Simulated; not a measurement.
**BNH (quartet): B3LYP, r2SCAN0, wB97M-V over a scan of the scale of all distances, cc-pVDZ**

Aim: run BNH (quartet) with these functionals over a scan of the scale of all distances, and hold them against the top wave-function level at the same points.

The runs use an electronic-structure code, Gaussian basis; cc-pVDZ, all electrons in the functionals.

To be run: B3LYP, r2SCAN0, wB97M-V, at 0.885; 1.000; 1.126; 1.285; 1.476; 1.749; 1.970; 2.421.

13 further runs of the same task are left out: 1 for a mislabelled method, 10 that didn't finish, 2 set aside as unsound or not needed.

## (1) What is computed

The geometry derives from a PBE0/def2-TZVP stationary point (not a proven minimum). All distances are scaled together.

3 atoms, charge 0, spin multiplicity 4.

Atoms are counted from 1 here; the program's logs count them from 0.

Bond lengths: B1–N2 1.465 Å, N2–H3 1.030 Å. Angles: B1–N2–H3 111.7°.

No dispersion term is added; wB97M-V holds VV10 nonlocal correlation. B3LYP takes the VWN-RPA correlation.

The geometry shown and the zero of energy belong to the point 1.000. The yardstick, UCCSDT(Q), and other wave-function levels (R restricted, U unrestricted, valence and pair active spaces) come from earlier runs.

## (2) B3LYP, 0.885

The input, in.yaml:

```yaml
crystal:
  periodic: [false, false, false]
  atoms:
    - {symbol: B, position_ang: [0.000000, 0.070580, 0.764441]}
    - {symbol: N, position_ang: [0.000000, -0.104091, -0.520315]}
    - {symbol: H, position_ang: [0.000000, 0.689455, -0.968782]}
basis:
  gaussian: {orbitals: cc-pVDZ}
magnetization: {spin_polarized: true, initial_magnetization: 3}
hamiltonian: {xc: {name: B3LYP}}
```

On the command line:

```bash
dft run in.yaml --threads 1 --pin off --events-out ev --progress --plain --max-ram 2393MiB
```

Log, shortened:

```text
Functional definition: B3LYP
  name "B3LYP"
  cite "Stephens, Devlin, Chabalowski & Frisch, J. Phys. Chem. 98, 11623 (1994) doi:10.1021/j100096a001"
  cite "Becke, Phys. Rev. A 38, 3098 (1988) doi:10.1103/PhysRevA.38.3098"
  cite "Lee, Yang & Parr, Phys. Rev. B 37, 785 (1988) doi:10.1103/PhysRevB.37.785"
  cite "Vosko, Wilk & Nusair, Can. J. Phys. 58, 1200 (1980) doi:10.1139/p80-159"
[...]
311 factors; integrals over basis functions are off by at most 1.2e-3 eV
[...]
mean field -2174.63568726 eV, -79.9163874858 hartree, gradient 1.2e-5 eV, S^2 3.752497; 6 other end points of the search recorded, 0 dependent functions left out
reference -2174.63585303 eV, -79.9163935777 hartree; 8, 5 occupied and 25, 28 virtual orbitals, 311 factors
Total energy: -2174.63585303 eV, -79.9163935777 hartree
```

Wall time 1.4 s (1 thread of Arm Neoverse V1, shared host).

From the report: ⟨S²⟩ of the determinant 3.752 (pure quartet: 3.75).

## (3) B3LYP, 1.000

The input, in.yaml:

```yaml
crystal:
  periodic: [false, false, false]
  atoms:
    - {symbol: B, position_ang: [0.000000, 0.079752, 0.863775]}
    - {symbol: N, position_ang: [0.000000, -0.117617, -0.587927]}
    - {symbol: H, position_ang: [0.000000, 0.779045, -1.094669]}
basis:
  gaussian: {orbitals: cc-pVDZ}
magnetization: {spin_polarized: true, initial_magnetization: 3}
hamiltonian: {xc: {name: B3LYP}}
```

The command is unchanged.

Log, shortened:

```text
Functional definition: B3LYP
  name "B3LYP"
  cite "Stephens, Devlin, Chabalowski & Frisch, J. Phys. Chem. 98, 11623 (1994) doi:10.1021/j100096a001"
  cite "Becke, Phys. Rev. A 38, 3098 (1988) doi:10.1103/PhysRevA.38.3098"
  cite "Lee, Yang & Parr, Phys. Rev. B 37, 785 (1988) doi:10.1103/PhysRevB.37.785"
  cite "Vosko, Wilk & Nusair, Can. J. Phys. 58, 1200 (1980) doi:10.1139/p80-159"
[...]
313 factors; integrals over basis functions are off by at most 1.1e-3 eV
[...]
mean field -2175.72996406 eV, -79.9566014165 hartree, gradient 3.2e-6 eV, S^2 3.752720; 2 other end points of the search recorded, 0 dependent functions left out
reference -2175.73013604 eV, -79.9566077367 hartree; 8, 5 occupied and 25, 28 virtual orbitals, 313 factors
Total energy: -2175.73013604 eV, -79.9566077367 hartree
```

Wall time 0.81 s (1 thread of Arm Neoverse V1, shared host).

From the report: ⟨S²⟩ of the determinant 3.753 (pure quartet: 3.75).

## (4) B3LYP, 1.126

The input, in.yaml:

```yaml
crystal:
  periodic: [false, false, false]
  atoms:
    - {symbol: B, position_ang: [0.000000, 0.089801, 0.972611]}
    - {symbol: N, position_ang: [0.000000, -0.132437, -0.662006]}
    - {symbol: H, position_ang: [0.000000, 0.877205, -1.232597]}
basis:
  gaussian: {orbitals: cc-pVDZ}
magnetization: {spin_polarized: true, initial_magnetization: 3}
hamiltonian: {xc: {name: B3LYP}}
```

Launched as before.

Log, shortened:

```text
Functional definition: B3LYP
  name "B3LYP"
  cite "Stephens, Devlin, Chabalowski & Frisch, J. Phys. Chem. 98, 11623 (1994) doi:10.1021/j100096a001"
  cite "Becke, Phys. Rev. A 38, 3098 (1988) doi:10.1103/PhysRevA.38.3098"
  cite "Lee, Yang & Parr, Phys. Rev. B 37, 785 (1988) doi:10.1103/PhysRevB.37.785"
  cite "Vosko, Wilk & Nusair, Can. J. Phys. 58, 1200 (1980) doi:10.1139/p80-159"
[...]
315 factors; integrals over basis functions are off by at most 7.2e-4 eV
[...]
mean field -2175.25891266 eV, -79.9392905969 hartree, gradient 1.9e-6 eV, S^2 3.755010; 2 other end points of the search recorded, 0 dependent functions left out
reference -2175.25908175 eV, -79.9392968108 hartree; 8, 5 occupied and 25, 28 virtual orbitals, 315 factors
Total energy: -2175.25908175 eV, -79.9392968108 hartree
```

Wall time 0.75 s (1 thread of Arm Neoverse V1, shared host).

From the report: ⟨S²⟩ of the determinant 3.755 (pure quartet: 3.75).

From 1.000: +0.471 eV.

## (5) B3LYP, 1.285

The input, in.yaml:

```yaml
crystal:
  periodic: [false, false, false]
  atoms:
    - {symbol: B, position_ang: [0.000000, 0.102481, 1.109951]}
    - {symbol: N, position_ang: [0.000000, -0.151138, -0.755486]}
    - {symbol: H, position_ang: [0.000000, 1.001073, -1.406649]}
basis:
  gaussian: {orbitals: cc-pVDZ}
magnetization: {spin_polarized: true, initial_magnetization: 3}
hamiltonian: {xc: {name: B3LYP}}
```

Same command.

Log, shortened:

```text
Functional definition: B3LYP
  name "B3LYP"
  cite "Stephens, Devlin, Chabalowski & Frisch, J. Phys. Chem. 98, 11623 (1994) doi:10.1021/j100096a001"
  cite "Becke, Phys. Rev. A 38, 3098 (1988) doi:10.1103/PhysRevA.38.3098"
  cite "Lee, Yang & Parr, Phys. Rev. B 37, 785 (1988) doi:10.1103/PhysRevB.37.785"
  cite "Vosko, Wilk & Nusair, Can. J. Phys. 58, 1200 (1980) doi:10.1139/p80-159"
[...]
315 factors; integrals over basis functions are off by at most 1.2e-3 eV
[...]
mean field -2173.97399626 eV, -79.8920707899 hartree, gradient 7.6e-6 eV, S^2 3.766670; 1 other end points of the search recorded, 0 dependent functions left out
reference -2173.97416478 eV, -79.8920769829 hartree; 8, 5 occupied and 25, 28 virtual orbitals, 315 factors
Total energy: -2173.97416478 eV, -79.8920769829 hartree
```

It took 0.75 s on 1 thread of Arm Neoverse V1, shared host.

From the report: ⟨S²⟩ of the determinant 3.767 (pure quartet: 3.75).

From 1.000: +1.756 eV.

## (6) B3LYP, 1.476

The input, in.yaml:

```yaml
crystal:
  periodic: [false, false, false]
  atoms:
    - {symbol: B, position_ang: [0.000000, 0.117714, 1.274932]}
    - {symbol: N, position_ang: [0.000000, -0.173603, -0.867780]}
    - {symbol: H, position_ang: [0.000000, 1.149870, -1.615731]}
basis:
  gaussian: {orbitals: cc-pVDZ}
magnetization: {spin_polarized: true, initial_magnetization: 3}
hamiltonian: {xc: {name: B3LYP}}
```

Same command.

Log, shortened:

```text
Functional definition: B3LYP
  name "B3LYP"
  cite "Stephens, Devlin, Chabalowski & Frisch, J. Phys. Chem. 98, 11623 (1994) doi:10.1021/j100096a001"
  cite "Becke, Phys. Rev. A 38, 3098 (1988) doi:10.1103/PhysRevA.38.3098"
  cite "Lee, Yang & Parr, Phys. Rev. B 37, 785 (1988) doi:10.1103/PhysRevB.37.785"
  cite "Vosko, Wilk & Nusair, Can. J. Phys. 58, 1200 (1980) doi:10.1139/p80-159"
[...]
316 factors; integrals over basis functions are off by at most 8.7e-4 eV
[...]
mean field -2172.57026090 eV, -79.8404844671 hartree, gradient 9.3e-6 eV, S^2 3.793508; 3 other end points of the search recorded, 0 dependent functions left out
reference -2172.57044041 eV, -79.8404910640 hartree; 8, 5 occupied and 25, 28 virtual orbitals, 316 factors
Total energy: -2172.57044041 eV, -79.8404910640 hartree
```

Run time: 1 s. Hardware: 1 thread of Arm Neoverse V1, shared host.

From the report: ⟨S²⟩ of the determinant 3.794 (pure quartet: 3.75).

From 1.000: +3.160 eV.

## (7) B3LYP, 1.749

The input, in.yaml:

```yaml
crystal:
  periodic: [false, false, false]
  atoms:
    - {symbol: B, position_ang: [0.000000, 0.139486, 1.510743]}
    - {symbol: N, position_ang: [0.000000, -0.205712, -1.028284]}
    - {symbol: H, position_ang: [0.000000, 1.362549, -1.914576]}
basis:
  gaussian: {orbitals: cc-pVDZ}
magnetization: {spin_polarized: true, initial_magnetization: 3}
hamiltonian: {xc: {name: B3LYP}}
```

Same command.

Log, shortened:

```text
Functional definition: B3LYP
  name "B3LYP"
  cite "Stephens, Devlin, Chabalowski & Frisch, J. Phys. Chem. 98, 11623 (1994) doi:10.1021/j100096a001"
  cite "Becke, Phys. Rev. A 38, 3098 (1988) doi:10.1103/PhysRevA.38.3098"
  cite "Lee, Yang & Parr, Phys. Rev. B 37, 785 (1988) doi:10.1103/PhysRevB.37.785"
  cite "Vosko, Wilk & Nusair, Can. J. Phys. 58, 1200 (1980) doi:10.1139/p80-159"
[...]
313 factors; integrals over basis functions are off by at most 1.7e-3 eV
[...]
mean field -2171.25706288 eV, -79.7922253298 hartree, gradient 5.5e-6 eV, S^2 4.069696; 3 other end points of the search recorded, 0 dependent functions left out
reference -2171.25726237 eV, -79.7922326610 hartree; 8, 5 occupied and 25, 28 virtual orbitals, 313 factors
Total energy: -2171.25726237 eV, -79.7922326610 hartree
```

Run time: 1.4 s. Hardware: 1 thread of Arm Neoverse V1, shared host.

From the report: ⟨S²⟩ of the determinant 4.070 (pure quartet: 3.75).

From 1.000: +4.473 eV.

## (8) B3LYP, 1.970

The input, in.yaml:

```yaml
crystal:
  periodic: [false, false, false]
  atoms:
    - {symbol: B, position_ang: [0.000000, 0.157111, 1.701637]}
    - {symbol: N, position_ang: [0.000000, -0.231706, -1.158216]}
    - {symbol: H, position_ang: [0.000000, 1.534718, -2.156497]}
basis:
  gaussian: {orbitals: cc-pVDZ}
magnetization: {spin_polarized: true, initial_magnetization: 3}
hamiltonian: {xc: {name: B3LYP}}
```

Same command.

Log, shortened:

```text
Functional definition: B3LYP
  name "B3LYP"
  cite "Stephens, Devlin, Chabalowski & Frisch, J. Phys. Chem. 98, 11623 (1994) doi:10.1021/j100096a001"
  cite "Becke, Phys. Rev. A 38, 3098 (1988) doi:10.1103/PhysRevA.38.3098"
  cite "Lee, Yang & Parr, Phys. Rev. B 37, 785 (1988) doi:10.1103/PhysRevB.37.785"
  cite "Vosko, Wilk & Nusair, Can. J. Phys. 58, 1200 (1980) doi:10.1139/p80-159"
[...]
313 factors; integrals over basis functions are off by at most 8.6e-4 eV
[...]
mean field -2170.72984102 eV, -79.7728502840 hartree, gradient 4.1e-6 eV, S^2 4.369733; 7 other end points of the search recorded, 0 dependent functions left out
reference -2170.73005540 eV, -79.7728581623 hartree; 8, 5 occupied and 25, 28 virtual orbitals, 313 factors
Total energy: -2170.73005540 eV, -79.7728581623 hartree
```

Wall time 3 s (1 thread of Arm Neoverse V1, shared host).

From the report: ⟨S²⟩ of the determinant 4.370 (pure quartet: 3.75). The determinant is far from a pure spin state, so its energy mixes those of several spin states (harmless only where they are near-degenerate, as at dissociation).

From 1.000: +5.000 eV.

## (9) B3LYP, 2.421

The input, in.yaml:

```yaml
crystal:
  periodic: [false, false, false]
  atoms:
    - {symbol: B, position_ang: [0.000000, 0.193079, 2.091200]}
    - {symbol: N, position_ang: [0.000000, -0.284751, -1.423371]}
    - {symbol: H, position_ang: [0.000000, 1.886068, -2.650193]}
basis:
  gaussian: {orbitals: cc-pVDZ}
magnetization: {spin_polarized: true, initial_magnetization: 3}
hamiltonian: {xc: {name: B3LYP}}
```

Same command.

Log, shortened:

```text
Functional definition: B3LYP
  name "B3LYP"
  cite "Stephens, Devlin, Chabalowski & Frisch, J. Phys. Chem. 98, 11623 (1994) doi:10.1021/j100096a001"
  cite "Becke, Phys. Rev. A 38, 3098 (1988) doi:10.1103/PhysRevA.38.3098"
  cite "Lee, Yang & Parr, Phys. Rev. B 37, 785 (1988) doi:10.1103/PhysRevB.37.785"
  cite "Vosko, Wilk & Nusair, Can. J. Phys. 58, 1200 (1980) doi:10.1139/p80-159"
[...]
314 factors; integrals over basis functions are off by at most 6.4e-4 eV
[...]
mean field -2170.31938630 eV, -79.7577663512 hartree, gradient 2.4e-6 eV, S^2 4.653680; 15 other end points of the search recorded, 0 dependent functions left out
reference -2170.31961962 eV, -79.7577749256 hartree; 8, 5 occupied and 25, 28 virtual orbitals, 314 factors
Total energy: -2170.31961962 eV, -79.7577749256 hartree
```

It took 11 s on 1 thread of Arm Neoverse V1, shared host.

From the report: ⟨S²⟩ of the determinant 4.654 (pure quartet: 3.75). The determinant is far from a pure spin state, so its energy mixes those of several spin states (harmless only where they are near-degenerate, as at dissociation).

From 1.000: +5.411 eV.

## (10) r2SCAN0, 0.885

The input, in.yaml:

```yaml
crystal:
  periodic: [false, false, false]
  atoms:
    - {symbol: B, position_ang: [0.000000, 0.070580, 0.764441]}
    - {symbol: N, position_ang: [0.000000, -0.104091, -0.520315]}
    - {symbol: H, position_ang: [0.000000, 0.689455, -0.968782]}
basis:
  gaussian: {orbitals: cc-pVDZ}
magnetization: {spin_polarized: true, initial_magnetization: 3}
hamiltonian: {xc: {name: r2SCAN0}}
```

Same command.

Log, shortened:

```text
Functional definition: r2SCAN0
  name "r2SCAN0"
  cite "Bursch, Neugebauer, Ehlert & Grimme, J. Chem. Phys. 156, 134105 (2022) doi:10.1063/5.0086040"
  cite "Furness, Kaplan, Ning, Perdew & Sun, J. Phys. Chem. Lett. 11, 8208 (2020) doi:10.1021/acs.jpclett.0c02405"
  cite "Furness, Kaplan, Ning, Perdew & Sun, J. Phys. Chem. Lett. 11, 9248 (2020) doi:10.1021/acs.jpclett.0c03077"
  parent r2scan
[...]
311 factors; integrals over basis functions are off by at most 1.2e-3 eV
[...]
mean field -2173.42810497 eV, -79.8720096553 hartree, gradient 2.3e-5 eV, S^2 3.754951; 6 other end points of the search recorded, 0 dependent functions left out
reference -2173.42811167 eV, -79.8720099014 hartree; 8, 5 occupied and 25, 28 virtual orbitals, 311 factors
Total energy: -2173.42811167 eV, -79.8720099014 hartree
```

It took 2.9 s on 1 thread of Arm Neoverse V1, shared host.

From the report: ⟨S²⟩ of the determinant 3.755 (pure quartet: 3.75).

## (11) r2SCAN0, 1.000

The input, in.yaml:

```yaml
crystal:
  periodic: [false, false, false]
  atoms:
    - {symbol: B, position_ang: [0.000000, 0.079752, 0.863775]}
    - {symbol: N, position_ang: [0.000000, -0.117617, -0.587927]}
    - {symbol: H, position_ang: [0.000000, 0.779045, -1.094669]}
basis:
  gaussian: {orbitals: cc-pVDZ}
magnetization: {spin_polarized: true, initial_magnetization: 3}
hamiltonian: {xc: {name: r2SCAN0}}
```

The command is unchanged.

Log, shortened:

```text
Functional definition: r2SCAN0
  name "r2SCAN0"
  cite "Bursch, Neugebauer, Ehlert & Grimme, J. Chem. Phys. 156, 134105 (2022) doi:10.1063/5.0086040"
  cite "Furness, Kaplan, Ning, Perdew & Sun, J. Phys. Chem. Lett. 11, 8208 (2020) doi:10.1021/acs.jpclett.0c02405"
  cite "Furness, Kaplan, Ning, Perdew & Sun, J. Phys. Chem. Lett. 11, 9248 (2020) doi:10.1021/acs.jpclett.0c03077"
  parent r2scan
[...]
313 factors; integrals over basis functions are off by at most 1.1e-3 eV
[...]
mean field -2174.44573435 eV, -79.9094068452 hartree, gradient 6.1e-6 eV, S^2 3.754633; 6 other end points of the search recorded, 0 dependent functions left out
reference -2174.44574113 eV, -79.9094070942 hartree; 8, 5 occupied and 25, 28 virtual orbitals, 313 factors
Total energy: -2174.44574113 eV, -79.9094070942 hartree
```

Wall time 4.5 s (1 thread of Arm Neoverse V1, shared host).

From the report: ⟨S²⟩ of the determinant 3.755 (pure quartet: 3.75).

## (12) r2SCAN0, 1.126

The input, in.yaml:

```yaml
crystal:
  periodic: [false, false, false]
  atoms:
    - {symbol: B, position_ang: [0.000000, 0.089801, 0.972611]}
    - {symbol: N, position_ang: [0.000000, -0.132437, -0.662006]}
    - {symbol: H, position_ang: [0.000000, 0.877205, -1.232597]}
basis:
  gaussian: {orbitals: cc-pVDZ}
magnetization: {spin_polarized: true, initial_magnetization: 3}
hamiltonian: {xc: {name: r2SCAN0}}
```

The command is unchanged.

Log, shortened:

```text
Functional definition: r2SCAN0
  name "r2SCAN0"
  cite "Bursch, Neugebauer, Ehlert & Grimme, J. Chem. Phys. 156, 134105 (2022) doi:10.1063/5.0086040"
  cite "Furness, Kaplan, Ning, Perdew & Sun, J. Phys. Chem. Lett. 11, 8208 (2020) doi:10.1021/acs.jpclett.0c02405"
  cite "Furness, Kaplan, Ning, Perdew & Sun, J. Phys. Chem. Lett. 11, 9248 (2020) doi:10.1021/acs.jpclett.0c03077"
  parent r2scan
[...]
315 factors; integrals over basis functions are off by at most 7.2e-4 eV
[...]
mean field -2173.86581817 eV, -79.8880953187 hartree, gradient 4.1e-6 eV, S^2 3.757825; 2 other end points of the search recorded, 0 dependent functions left out
reference -2173.86582501 eV, -79.8880955700 hartree; 8, 5 occupied and 25, 28 virtual orbitals, 315 factors
Total energy: -2173.86582501 eV, -79.8880955700 hartree
```

Run time: 2.1 s. Hardware: 1 thread of Arm Neoverse V1, shared host.

From the report: ⟨S²⟩ of the determinant 3.758 (pure quartet: 3.75).

From 1.000: +0.580 eV.

## (13) r2SCAN0, 1.285

The input, in.yaml:

```yaml
crystal:
  periodic: [false, false, false]
  atoms:
    - {symbol: B, position_ang: [0.000000, 0.102481, 1.109951]}
    - {symbol: N, position_ang: [0.000000, -0.151138, -0.755486]}
    - {symbol: H, position_ang: [0.000000, 1.001073, -1.406649]}
basis:
  gaussian: {orbitals: cc-pVDZ}
magnetization: {spin_polarized: true, initial_magnetization: 3}
hamiltonian: {xc: {name: r2SCAN0}}
```

The command is unchanged.

Log, shortened:

```text
Functional definition: r2SCAN0
  name "r2SCAN0"
  cite "Bursch, Neugebauer, Ehlert & Grimme, J. Chem. Phys. 156, 134105 (2022) doi:10.1063/5.0086040"
  cite "Furness, Kaplan, Ning, Perdew & Sun, J. Phys. Chem. Lett. 11, 8208 (2020) doi:10.1021/acs.jpclett.0c02405"
  cite "Furness, Kaplan, Ning, Perdew & Sun, J. Phys. Chem. Lett. 11, 9248 (2020) doi:10.1021/acs.jpclett.0c03077"
  parent r2scan
[...]
315 factors; integrals over basis functions are off by at most 1.2e-3 eV
[...]
mean field -2172.42847330 eV, -79.8352738690 hartree, gradient 8.0e-6 eV, S^2 3.782892; 1 other end points of the search recorded, 0 dependent functions left out
reference -2172.42848014 eV, -79.8352741204 hartree; 8, 5 occupied and 25, 28 virtual orbitals, 315 factors
Total energy: -2172.42848014 eV, -79.8352741204 hartree
```

Wall time 2.3 s (1 thread of Arm Neoverse V1, shared host).

From the report: ⟨S²⟩ of the determinant 3.783 (pure quartet: 3.75).

From 1.000: +2.017 eV.

## (14) r2SCAN0, 1.476

The input, in.yaml:

```yaml
crystal:
  periodic: [false, false, false]
  atoms:
    - {symbol: B, position_ang: [0.000000, 0.117714, 1.274932]}
    - {symbol: N, position_ang: [0.000000, -0.173603, -0.867780]}
    - {symbol: H, position_ang: [0.000000, 1.149870, -1.615731]}
basis:
  gaussian: {orbitals: cc-pVDZ}
magnetization: {spin_polarized: true, initial_magnetization: 3}
hamiltonian: {xc: {name: r2SCAN0}}
```

Launched as before.

Log, shortened:

```text
Functional definition: r2SCAN0
  name "r2SCAN0"
  cite "Bursch, Neugebauer, Ehlert & Grimme, J. Chem. Phys. 156, 134105 (2022) doi:10.1063/5.0086040"
  cite "Furness, Kaplan, Ning, Perdew & Sun, J. Phys. Chem. Lett. 11, 8208 (2020) doi:10.1021/acs.jpclett.0c02405"
  cite "Furness, Kaplan, Ning, Perdew & Sun, J. Phys. Chem. Lett. 11, 9248 (2020) doi:10.1021/acs.jpclett.0c03077"
  parent r2scan
[...]
316 factors; integrals over basis functions are off by at most 8.7e-4 eV
[...]
mean field -2170.93002271 eV, -79.7802068254 hartree, gradient 2.8e-6 eV, S^2 3.882811; 3 other end points of the search recorded, 0 dependent functions left out
reference -2170.93002963 eV, -79.7802070797 hartree; 8, 5 occupied and 25, 28 virtual orbitals, 316 factors
Total energy: -2170.93002963 eV, -79.7802070797 hartree
```

Wall time 3 s (1 thread of Arm Neoverse V1, shared host).

From the report: ⟨S²⟩ of the determinant 3.883 (pure quartet: 3.75).

From 1.000: +3.516 eV.

## (15) r2SCAN0, 1.749

The input, in.yaml:

```yaml
crystal:
  periodic: [false, false, false]
  atoms:
    - {symbol: B, position_ang: [0.000000, 0.139486, 1.510743]}
    - {symbol: N, position_ang: [0.000000, -0.205712, -1.028284]}
    - {symbol: H, position_ang: [0.000000, 1.362549, -1.914576]}
basis:
  gaussian: {orbitals: cc-pVDZ}
magnetization: {spin_polarized: true, initial_magnetization: 3}
hamiltonian: {xc: {name: r2SCAN0}}
```

The command is unchanged.

Log, shortened:

```text
Functional definition: r2SCAN0
  name "r2SCAN0"
  cite "Bursch, Neugebauer, Ehlert & Grimme, J. Chem. Phys. 156, 134105 (2022) doi:10.1063/5.0086040"
  cite "Furness, Kaplan, Ning, Perdew & Sun, J. Phys. Chem. Lett. 11, 8208 (2020) doi:10.1021/acs.jpclett.0c02405"
  cite "Furness, Kaplan, Ning, Perdew & Sun, J. Phys. Chem. Lett. 11, 9248 (2020) doi:10.1021/acs.jpclett.0c03077"
  parent r2scan
[...]
313 factors; integrals over basis functions are off by at most 1.7e-3 eV
[...]
mean field -2169.77571513 eV, -79.7377868042 hartree, gradient 8.1e-6 eV, S^2 4.276082; 6 other end points of the search recorded, 0 dependent functions left out
reference -2169.77572298 eV, -79.7377870925 hartree; 8, 5 occupied and 25, 28 virtual orbitals, 313 factors
Total energy: -2169.77572298 eV, -79.7377870925 hartree
```

Wall time 6.5 s (1 thread of Arm Neoverse V1, shared host).

From the report: ⟨S²⟩ of the determinant 4.276 (pure quartet: 3.75). The determinant is far from a pure spin state, so its energy mixes those of several spin states (harmless only where they are near-degenerate, as at dissociation).

From 1.000: +4.670 eV.

(Continued in part 2 of 3.)
